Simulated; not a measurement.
**HClF (doublet): trial inputs and their diagnosis at distance Cl1–H2 along a hydrogen transfer = 1.892 Å**

2 inputs are run for HClF (doublet) as typed; the log has to tell whether the result can be used and what must change.

The runs use an electronic-structure code, Gaussian basis; the settings change from run to run.

## (1) What is computed

The geometry derives from fragments relaxed apart (PBE0/def2-TZVP) and kept rigid, so it is no stationary point. A hydrogen atom is moved between rigid fragments.

3 atoms, charge 0, spin multiplicity 2.

Atoms are counted from 1 here; the program's logs count them from 0.

Bond lengths: H2–F3 0.900 Å.

## (2) Try 1

in.yaml reads:

```yaml
crystal:
  periodic: [false, false, false]
  atoms:
    - {symbol: Cl, position_ang: [0.000000, 0.000000, -1.561333]}
    - {symbol: H, position_ang: [0.000000, 0.000000, 0.330667]}
    - {symbol: F, position_ang: [0.000000, 0.000000, 1.230667]}
basis:
  gaussian: {orbitals: "6-31G*"}
magnetization: {spin_polarized: false, initial_magnetization: 1}
correlation: {method: sc_nevpt2, electrons: valence, active_space: {window: {electrons: 3, orbitals: 2}}}
output: {forces: true}
```

Run with:

```
$ dft run in.yaml --threads 1 --pin off --events-out ev --progress --plain --max-ram 2393MiB
```

What it wrote:

```text
Functional definition: HF
  name "HF"
  cite "Fock, Z. Phys. 61, 126 (1930) doi:10.1007/BF01340294"
  parent pbe
  exchange = exact_x
  correlation = 0
321 factors; integrals over basis functions are off by at most 4.8e-4 eV
mean field evaluation 1: about -15221.8127 eV, gradient 2.5e1 eV
mean field evaluation 2: about -15221.8156 eV, gradient 2.5e1 eV
mean field evaluation 4: about -15223.0148 eV, gradient 1.4e0 eV
mean field evaluation 8: about -15223.0238 eV, gradient 4.3e-5 eV
mean field evaluation 16: about -15223.0236 eV, gradient 1.8e-1 eV
mean field evaluation 32: about -15222.8906 eV, gradient 7.0e-1 eV
mean field -15223.02376693 eV, -559.4358048986 hartree, gradient 1.3e-6 eV, S^2 0.750000; 8 other end points of the search recorded, 0 dependent functions left out
reference -15223.02376693 eV, -559.4358048986 hartree; 14, 13 occupied and 22, 23 virtual orbitals, 321 factors
state -15223.02376693 eV, -559.4358048986 hartree
state -15223.02376693 eV, -559.4358048986 hartree; corrected -15230.86485819 eV, -559.7239596874 hartree
WARN: 1 active orbitals are nearly empty or full. The corrections depend on them more than the energy does, and are more stable in an active space without them
the calculation of the forces begins
Error: an active orbital is full or empty, and SC-NEVPT2 has no forces then: leave it out of the active space
```

It took 0.63 s on 1 thread of Arm Neoverse V1, shared host.

What is wrong: The run stopped with an error. It says: «an active orbital is full or empty, and SC-NEVPT2 has no forces then: leave it out of the active space». Cure: drop the forces, or choose an active space whose orbitals are all partly filled.

## (3) Try 2

in.yaml reads:

```yaml
crystal:
  periodic: [false, false, false]
  atoms:
    - {symbol: Cl, position_ang: [0.000000, 0.000000, -1.561333]}
    - {symbol: H, position_ang: [0.000000, 0.000000, 0.330667]}
    - {symbol: F, position_ang: [0.000000, 0.000000, 1.230667]}
basis:
  gaussian: {orbitals: cc-pVDZ, fitting: {mean_field: def2-universal-jkfit}}
magnetization: {spin_polarized: false, initial_magnetization: 1}
correlation: {method: sc_nevpt2, electrons: outside_noble_gas, active_space: {window: {electrons: 3, orbitals: 3}, states: [{multiplicity: 2, weights: [1, 1]}], root: 5}}
```

The command is unchanged.

What it wrote:

```text
Error: the active space averages no state 5, counted from zero
```

Run time: 0.03 s. Hardware: 1 thread of Arm Neoverse V1, shared host.

**Diagnosis.** The run was refused. The root asked for lies beyond the states averaged. Fix: average more states or name a lower root.

## (4) How the runs ended

| try | level | ended | cause | time |
| --- | --- | --- | --- | --- |
| 1 | NEVPT2(3,2)/6-31G* | stopped by an error | an active orbital is full or empty, and SC-NEVPT2 has no forces then: leave it out of the active space | 0.63 s |
| 2 | NEVPT2(3,3)/cc-pVDZ | refused | the root asked for lies beyond the states averaged | 0.03 s |

1 stopped by an error, 1 refused.
